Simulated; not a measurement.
Results of r²SCAN-D4 (PAW) for chalcopyrite AgGaS₂.

Run with plane-wave cutoff 560 eV, 8×8×8 k mesh, Fermi–Dirac smearing 0.01 eV, no spin polarisation, scalar-relativistic PAW data made under PBE.

Shape and atoms are relaxed at each volume.

Pressure at four volumes; x = ln(V/21.222 Å³). One pressure is withheld.

```csv
V (Å³/atom),x,P (GPa)
20.373,-0.0408,3.20
21.222,0.0000,0.01
21.646,0.0198,-1.33
22.070,0.0392,?
```

Task: Pass a parabola P(x) through the three rows shown, estimate the bulk modulus and its pressure derivative near zero pressure, and predict the withheld pressure.

Result: Slopes between the rows: (0.01 − (3.20))/(0.0000 − (-0.0408)) = -78.19 and (-1.33 − (0.01))/(0.0198 − (0.0000)) = -67.68 GPa. Their difference over the span 0.0606 is c = 10.51/0.0606 = 173.4 GPa, so P(x) = 3.20 + (-78.19)(x − (-0.0408)) + 173.4 (x − (-0.0408))(x − (0.0000)). At the middle row B = −dP/dx = −[-78.19 + 173.4 × 0.0408] = 71.1 GPa, and B′ = dB/dP = 2c/B = 4.9. At x = 0.0392 the parabola gives -2.51 GPa; the run gives -2.53 GPa. The Birch–Murnaghan fit to the energies at all volumes has B0 = 71.0 GPa and B′ = 4.6.

Measured, for comparison: bulk modulus 67 GPa (temperature not stated, not corrected to a static lattice, our sources range from 60.0 to 72.2; as tabulated in Toher et al. (2017), arXiv:1611.05714). Computed (rounded) less measured: bulk modulus not scored (sources differ).

Note: the bulk modulus comes from volumes at which shape and atoms were relaxed.
